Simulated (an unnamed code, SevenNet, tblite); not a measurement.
How well does each level of theory give the elastic constant C44 of zinc-blende BP?

Reference value: 160 GPa (measured, temperature not stated, not corrected to a static lattice, our sources range from 160 to 190; as tabulated in Råsander and Moram (2015), arXiv:1505.02379).

| level (code) | value (GPa) | cell (Å³/atom) |
|---|---|---|
| GFN1-xTB (tblite) | 159 | 11.96 |
| GFN2-xTB (tblite) | 153 | 11.90 |
| SevenNet-l3i5 | 68.6 | 11.74 |
| LDA (unnamed code) | 194 | 11.32 |
| PBE (unnamed code) | ___ | 11.76 |
| PBEsol (unnamed code) | ___ | 11.54 |
| r²SCAN (unnamed code) | ___ | 11.67 |
| HSE06 (unnamed code) | 199 | 11.57 |
| PBE0 (unnamed code) | 200 | 11.57 |

### Question
What belongs in the gaps?

### Answer

- PBE (unnamed code), value (GPa): 185
- PBEsol (unnamed code), value (GPa): 188
- r²SCAN (unnamed code), value (GPa): 197

Differences against the reference: GFN1-xTB -0.6 %, GFN2-xTB -4.4 %, SevenNet-l3i5 -57 %, LDA +21 %, PBE +15.6 %, PBEsol +17.5 %, r²SCAN +23 %, HSE06 +24 %, PBE0 +25 %.

The reference's temperature isn't stated, so close values are not ranked against it. Off by more than 47 %, or 66 % on the side where a correction would as a rule narrow the miss (bounds picked here): SevenNet-l3i5 (-57 %).

The reference isn't brought to a static lattice, while the calculations are for one, so the differences are not the levels' errors alone. A static lattice is as a rule stiffer than a warm one, by over a tenth in soft solids.  GFN1-xTB, GFN2-xTB: the method was fitted mainly to molecules. GFN1-xTB, GFN2-xTB: the run uses a supercell at the zone centre in place of a k mesh. Each level is taken at its own relaxed cell. Cutoffs and k meshes differ between the levels. The unnamed code's density-functional and Hartree–Fock values are scalar-relativistic unless marked +SOC, with PAW data made under PBE.

Machine-learned potentials (SevenNet-l3i5) are trained on DFT data: a solid inside that data is no test of them.

Differences are worked out from the printed values.
